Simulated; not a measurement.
**Data sheet: SnSe (DFT)**

SnSe:
```
SnSe
1.0
   11.68751     0.00000     0.00000
    0.00000     4.12554     0.00000
    0.00000     0.00000     4.69443
Sn Se
4 4
Direct
  0.62020   0.75000   0.37586
  0.37980   0.25000   0.62414
  0.87980   0.25000   0.87586
  0.12020   0.75000   0.12414
  0.14797   0.25000   0.51177
  0.85203   0.75000   0.48823
  0.35203   0.75000   0.01177
  0.64797   0.25000   0.98823
```

Space group Pnma (No. 62); conventional cell a = 11.688 Å, b = 4.126 Å, c = 4.694 Å, α = 90.00°, β = 90.00°, γ = 90.00°.

Method: r²SCAN (plane waves, PAW). Structure relaxed to zero pressure with the same functional. Other levels are named where they apply.

Cell and energy:

```yaml
volume_per_atom: 28.29 Å³
density: 5.80 g/cm³
Formation energy from the elements (no fitted shifts): -0.45 eV/atom
```

Electronic structure:

```yaml
band_gap: 1.01 eV (indirect)
valence_band_maximum: on the Γ–Z line, 64 % of the way from Γ (k = 0.000, 0.000, 0.320 in fractions of the reciprocal vectors)
conduction_band_minimum: on the Y–Γ line, 32 % of the way from Y (k = 0.000, 0.341, 0.000 in fractions of the reciprocal vectors) (2 equivalent valleys)
smallest_direct_gap_on_the_standard_path: 1.37 eV
```

Measured values beside these (the calculation is for a static lattice, so differences also hold thermal and zero-point effects unless the basis says static lattice):

```tsv
quantity	measured	r²SCAN	basis and source
gap (eV)	0.91	1.01 (no spin–orbit coupling)	compiled measured gap; kind and temperature not stated; temperature not stated; as given in Manish Kothakonda, Aaron D. Kaplan, Eric B. Isaacs et al., ACS Materials Au (2022), arXiv:2208.02841
```

The cell was relaxed with r²SCAN under the symmetry of its start. A crystal of weakly bound layers computed without a dispersion correction: the cell and the soft elastic constants depend strongly on that. The references are the lowest solids computed at this level, not always the standard phases. Scalar-relativistic: spin–orbit coupling is off unless named, which matters more the heavier the elements.

Potentials: the earlier of the program's two PAW sets. The files were generated under PBE; for other functionals the program regenerates the frozen cores, and for LDA and PBEsol the local potential too.
